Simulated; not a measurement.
**Property card for NaI**

NaI (rock salt, Fm-3m), a = 6.4608 Å, b = 6.4608 Å, c = 6.4608 Å, α = 90.00°, β = 90.00°, γ = 90.00°; the cell used has 2 atoms.

Space group Fm-3m (No. 225), rock salt; conventional cell a = b = c = 6.461 Å, α = β = γ = 90.00°.

Method: plane-wave PAW r²SCAN. Geometry: relaxed at this level of theory. Other levels are named where they apply.

### Cell and energy

| Item | Result |
|---|---|
| Volume per atom | 33.71 Å³ |
| Density | 3.69 g/cm³ |
| Formation energy from the elements (no fitted shifts) | -1.48 eV/atom |

### Electronic structure

| Quantity | Result |
|---|---|
| Band gap | 4.45 eV (direct) |
| Valence-band maximum | at Γ |
| Conduction-band minimum | at Γ |
| Electron effective mass | 0.28 mₑ (isotropic) |
| Electron effective mass with spin–orbit coupling | 0.28 mₑ (isotropic) |
| Hole effective mass, band 1 of 3 at the edge | 1.6 along [100], 7.9 along [110], 3.4 along [111] (mₑ) |
| Hole effective mass, band 2 of 3 at the edge | 1.6 along [100], 1.6 along [110], 3.4 along [111] (mₑ) |
| Hole effective mass, band 3 of 3 at the edge | 0.42 along [100], 0.34 along [110], 0.33 along [111] (mₑ) |
| Hole effective mass with spin–orbit coupling, band 1 of 2 at the edge | 1.5 along [100], 2.6 along [110], 3.2 along [111] (mₑ) |
| Hole effective mass with spin–orbit coupling, band 2 of 2 at the edge | 0.49 along [100], 0.43 along [110], 0.42 along [111] (mₑ) |
| HSE06 gap on the r²SCAN cell | 4.69 eV |
| Gap with spin–orbit coupling | 4.12 eV |

### Mechanics

| Property | Value |
|---|---|
| Bulk modulus (Birch–Murnaghan fit) | 17.2 GPa |
| Pressure derivative B′ | 4.8 |
| Elastic constants (relaxed ions, GPa) | C11 = 35.6, C12 = 8.0, C44 = 8.1 |
| Mechanical stability | stable (all eigenvalues of C positive) |
| Hill bulk and shear moduli | 17.2 and 10.1 GPa |
| Young's modulus | 25.3 GPa |
| Poisson's ratio | 0.25 |
| Debye temperature from the elastic constants | 169 K |

### Dielectric response

| Item | Result |
|---|---|
| Electronic dielectric constant ε∞ (DFPT) | 3.16 |
| Static dielectric constant ε0 (ions relaxed, cell fixed) | 6.97 |
| Born charges (a third of the trace) | Na +1.17, I -1.17 e |

### Phonons

| Item | Result |
|---|---|
| Highest zone-centre frequency (without LO–TO term) | 14.4 meV |
| Zone-centre stability | no imaginary mode at Γ |
| Dynamical stability on the path | stable (no imaginary branch) |
| Zero-point energy | 16.9 meV/atom |
| Vibrational entropy at 300 K | 48.7 J/(K·mol of atoms) |

### Charges

| Quantity | Result |
|---|---|
| Bader charges | Na +0.87, I -0.87 e |

Measured values beside these (the calculation is for a static lattice, so differences also hold thermal and zero-point effects unless the basis says static lattice):

```tsv
quantity	measured	r²SCAN	basis and source
gap (eV)	5.90	4.45 (4.12 with spin–orbit coupling); HSE06 4.69	temperature not stated; as given in arXiv:2211.14644
a (Å)	6.409	6.461	0 K or low temperature; as given in Klaus Doll, Hermann Stoll, Physical review. B, Condensed matter (1998), arXiv:cond-mat/9801031
B₀ (GPa)	17.9	17.2	0 K or low temperature; 4 K; as given in Klaus Doll, Hermann Stoll, Physical review. B, Condensed matter (1998), arXiv:cond-mat/9801031
ε∞	3.01	3.16	room temperature; 297 K; as given in H. H. Li, Journal of Physical and Chemical Reference Data (1976), doi:10.1063/1.555536
ε0	7.28	6.97	temperature not stated; as given in arXiv:0709.1951
K_Hill (GPa)	15.9	17.2	temperature not stated; as given in Cormac Toher, Corey Oses, Jose J. Plata et al., Physical Review Materials (2017), arXiv:1611.05714
G_Hill (GPa)	8.6	10.1	temperature not stated; as given in Cormac Toher, Corey Oses, Jose J. Plata et al., Physical Review Materials (2017), arXiv:1611.05714
ΔH_f (eV/atom)	-1.49	-1.48	room temperature; 298 K; as given in McBride, Gordon, Reno, NASA TM-4513 (1993)
```

The r²SCAN relaxation kept the symmetry of its start. The references are the lowest solids computed at this level, not always the standard phases. Spin–orbit coupling is left out wherever it is not named.

Potentials: the later of the program's two PAW sets.
